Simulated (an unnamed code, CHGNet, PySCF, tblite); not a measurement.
# Cohesive energy of zinc-blende GaSb: levels of theory against measurement

Reference value: 3.03 eV/atom (measured, zero-point energy (9/8 kB θD) added and atomic spin-orbit splittings removed, spin-orbit-averaged atoms; as tabulated in Paulus et al. (1996), arXiv:cond-mat/9605064).

Question: What do GFN2-xTB, CHGNet-r²SCAN, LDA, PBE, PBEsol, r²SCAN, r²SCAN0, Hartree–Fock, MP2 give, and how far is each from the reference?

Answer: 
| level (code) | value (eV/atom) | cell (Å³/atom) | error (eV/atom) |
|---|---|---|---|
| GFN2-xTB (tblite) | 2.99 | 34.52 | -0.04 |
| CHGNet-r²SCAN | 3.30 | 28.70 | +0.27 |
| LDA (unnamed code) | 3.67 | 27.66 | +0.64 |
| PBE (unnamed code) | 2.82 | 29.99 | -0.21 |
| PBEsol (unnamed code) | 3.21 | 28.52 | +0.18 |
| r²SCAN (unnamed code) | 2.93 | 28.82 | -0.10 |
| r²SCAN0 (unnamed code) | 2.87 | 28.28 | -0.16 |
| Hartree–Fock (PySCF) | 1.46 ± 0.05 | 29.71 | -1.57 |
| MP2 (PySCF) | 3.26 ± 0.1 | 28.85 | +0.23 |

Leaving aside GFN2-xTB (doubt noted below), CHGNet-r²SCAN (doubt noted below): Once the reference is moved by up to 0.03 eV/atom (a margin picked here for doubts on the reference and the settings) and values within 0.03 eV/atom count as equal, the nearest can be r²SCAN (-0.10 eV/atom), PBEsol (+0.18 eV/atom) or, at the low end of its ± bar, MP2 (+0.23 eV/atom). Farthest off among them: Hartree–Fock (-1.57 eV/atom). Within 0.5 eV/atom: PBE, PBEsol, r²SCAN, r²SCAN0, MP2.

Free atoms are spin-polarised, in the lowest state found; at levels without +SOC their spin–orbit coupling is left out.  A ± on a computed value is a rough bar: the spread of its extrapolation, a floor set from checks against published values, or a statistical error. Density-functional levels without +SOC have no spin–orbit coupling, which shifts binding energies of heavy elements. GFN2-xTB: the free atoms are run in the same model without spin. GFN2-xTB: the method was fitted mainly to molecules. GFN2-xTB: the run uses a supercell at the zone centre in place of a k mesh. CHGNet-r²SCAN: free atoms can lie outside what these potentials were trained on. Each level is taken at its own relaxed cell. Cutoffs and k meshes differ between the levels. The unnamed code's density-functional and Hartree–Fock values are scalar-relativistic unless marked +SOC, with PAW data made under PBE.

Machine-learned potentials (CHGNet-r²SCAN) are trained on DFT data: a solid inside that data is no test of them.

Differences are worked out from the printed values.

The unnamed code is a first-principles code.
